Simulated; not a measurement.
Cubic perovskite SrTiO₃ (cubic form, which distorts at low temperature), treated with PBEsol (plane waves, PAW).

Settings: plane-wave cutoff 520 eV, 6×6×6 k mesh, no spin polarisation, scalar-relativistic PAW data made under PBE.

Computed at the level's own relaxed cell.

Elastic tensor (GPa, Voigt notation, ions relaxed):

```
  350.1   103.8   103.8     0.0     0.0     0.0
  103.8   350.1   103.8     0.0     0.0     0.0
  103.8   103.8   350.1     0.0     0.0     0.0
    0.0     0.0     0.0   114.2     0.0     0.0
    0.0     0.0     0.0     0.0   114.2     0.0
    0.0     0.0     0.0     0.0     0.0   114.2
```

Question: Work out the Voigt, Reuss and Hill averages of the bulk and shear moduli, Young's modulus and Poisson's ratio from the printed constants.

Answer: K_V = [C11 + C22 + C33 + 2(C12 + C13 + C23)]/9 = [1050.3 + 2 × 311.4]/9 = 185.9 GPa. G_V = [1050.3 − 311.4 + 3 × 342.6]/15 = 117.8 GPa. From the compliances S = C⁻¹, K_R = 185.9 and G_R = 117.6 GPa. Hill means: K = 185.9, G = 117.7 GPa. E = 9KG/(3K + G) = 292 GPa, ν = (3K − 2G)/(6K + 2G) = 0.24, K/G = 1.58.

Measured, for comparison: elastic constant C11 318 GPa, elastic constant C12 103 GPa, elastic constant C44 124 GPa (273 K, not corrected to a static lattice; as tabulated in Frostenson et al. (2021), arXiv:2109.07393). Computed less measured: elastic constant C11 +10 %, elastic constant C12 +1 %, elastic constant C44 -8 %. A static lattice is as a rule a little smaller and stiffer than an uncorrected measurement, which can account for part of the excess in the elastic constants C11 and C12.

Note: the relaxation could not lower the start's symmetry, so the cell can be a saddle point above a distorted one.

Computed values are for the static lattice.
